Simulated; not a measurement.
NbSi2 in space group P6_222 (No. 180; Nb on 3d, Si on 6j), LDA in a plane-wave PAW code, all energies at zero smearing, with the estimated change up to a 700 eV cutoff added, with one set of potentials and settings (totals compare only within such a set). Cell of 9 atoms (3 Nb, 6 Si): -16985.468 eV.

```csv
element,reference phase,E (eV/atom)
Nb,"Im-3m, 1 atoms in the cell",-4442.5966
Si,"Fd-3m, 2 atoms in the cell",-608.6481
```

Formation energy per atom, worked out: (-16985.468 − 3×(-4442.5966) − 6×(-608.6481))/9 = -0.643 eV/atom (-62 kJ per mol of atoms), at 0 K, without zero-point energy or fitted corrections.

Measured, for comparison: ΔH_f (eV/atom) -0.56 [room temperature; 298 K; as given in Amanda Wang, Ryan Kingsbury, Matthew McDermott et al., Scientific Reports (2021), doi:10.1038/s41598-021-94550-5] against -0.64. The calculation is for a static lattice.

The cell was relaxed with LDA under the symmetry of its start. No spin polarisation was allowed. The references are the lowest solids computed at this level, not always the standard phases.

Potentials: the later of the program's two PAW sets.
